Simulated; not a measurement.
Pd (fcc (Cu type)): measured values beside static-lattice DFT from the program (plane waves, PAW), each functional on its own relaxed cell.

Basis and source of the measured values:
- a, V: static lattice; 0 K; static lattice: zero-point anharmonic expansion removed; as given in Daniel Mejia-Rodriguez, S. B. Trickey, Physical review. B. (2018), arXiv:1807.09216

| quantity | measured | LDA | PBE | PBE+D3(BJ) | PBEsol | r²SCAN | r²SCAN+D4 |
|---|---|---|---|---|---|---|---|
| a (Å) | 3.876 | 3.839 | 3.942 | 3.889 | 3.875 | 3.910 | … |
| V (Å³/atom) | 14.56 | 14.14 | 15.31 | 14.71 | 14.54 | 14.95 | … |

Problem. What belongs in the gaps?

Solution. 
- a (Å), r²SCAN+D4: 3.900
- V (Å³/atom), r²SCAN+D4: 14.82

Errors where the measurement is reduced to the static lattice: a: LDA -1.0 %, PBE 1.7 %, PBE+D3(BJ) 0.3 %, PBEsol 0.0 %, r²SCAN 0.9 %, r²SCAN+D4 0.6 %; V: LDA -2.9 %, PBE 5.2 %, PBE+D3(BJ) 1.0 %, PBEsol -0.1 %, r²SCAN 2.7 %, r²SCAN+D4 1.8 %.

All cells were relaxed under the symmetry of their starts (and spin orders); stability against distortions was not tested throughout. Rows with no word on spin ran without spin polarisation. Spin–orbit coupling is left out wherever it is not named.

Potentials: the earlier of the program's two PAW sets. The files were generated under PBE; for other functionals the program regenerates the frozen cores, and for LDA and PBEsol the local potential too.

The program is a plane-wave DFT code.
